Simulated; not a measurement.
Q: Zr₃N₄ in space group I-43d (No. 220; N on 16c, Zr on 12a) is relaxed with plane-wave PAW PBEsol. What lattice parameters of the conventional cell result?

A: a = 6.703 Å.

Q: Give the free coordinates with the occupied sites.

A: In one choice of origin and axes:

```json
[
 {"atom": "N", "site": "16c", "symmetry": ".3.", "x": "0.0709", "y": "0.0709", "z": "0.0709"},
 {"atom": "Zr", "site": "12a", "symmetry": "-4..", "x": "0.0000", "y": "0.2500", "z": "0.3750"}
]
```

Q: Is it a metal or does it have a gap at this level?

A: A gap of 0.75 eV, direct.

Measured, for comparison: gap (eV) 1.60 [N 1s X-ray absorption and emission; temperature not stated; as given in Mikhail Yablonskikh, Dmytro Dzivenko, Judith Bourguille et al., physica status solidi (a) (2013), doi:10.1002/pssa.201330338] against 0.75 (0.73 with spin–orbit coupling); HSE06 1.68. The calculation is for a static lattice.

Symmetry was held in the PBEsol relaxation. The run is not spin-polarised. Spin–orbit coupling is left out wherever it is not named.

Potentials: the later of the program's two PAW sets.
